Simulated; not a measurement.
According to PBEsol in a plane-wave PAW code, CoCl₂ in the trigonal phase (R-3m; Co on 3a, Cl on 6c) relaxes to a = 3.429 Å, c = 18.559 Å. Co has 6 nearest neighbours from 2.39 Å (octahedral); Cl has 3 nearest neighbours from 2.39 Å (trigonal pyramidal). Its formation energy from the elements is -0.52 eV/atom, with no fitted shifts.

Electronic character: metallic (no gap). The magnetic state found is ferromagnetic. The net moment is 1.00 μB per atom.

Measured, for comparison: ΔH_f (eV/atom) -1.08 [room temperature; 298 K; as given in Amanda Wang, Ryan Kingsbury, Matthew McDermott et al., Scientific Reports (2021), doi:10.1038/s41598-021-94550-5] against -0.52. The calculation is for a static lattice.

The workflow started from a Materials Project entry (that database holds measured and hypothetical structures alike); the Crystallography Open Database files this formula in space group No. 166, but the cells were not matched. Whether it is the stable phase at ambient conditions was not checked. The cell was relaxed with PBEsol under the symmetry of its start; its stability against distortions is not shown here. The final state is ferromagnetic, chosen from 4 collinear starts compared on coarse meshes (ties went to the first, and starts can fall back to one state), not a proven ground state. No Hubbard U is applied. A crystal of weakly bound layers computed without a dispersion correction: the cell and the soft elastic constants depend strongly on that. The compound may be a true metal, but semilocal functionals without U, or a wrong spin order, can also close a gap. The references are the lowest solids computed at this level, not always the standard phases (solids in place of the gases).

Potentials: the later of the program's two PAW sets.
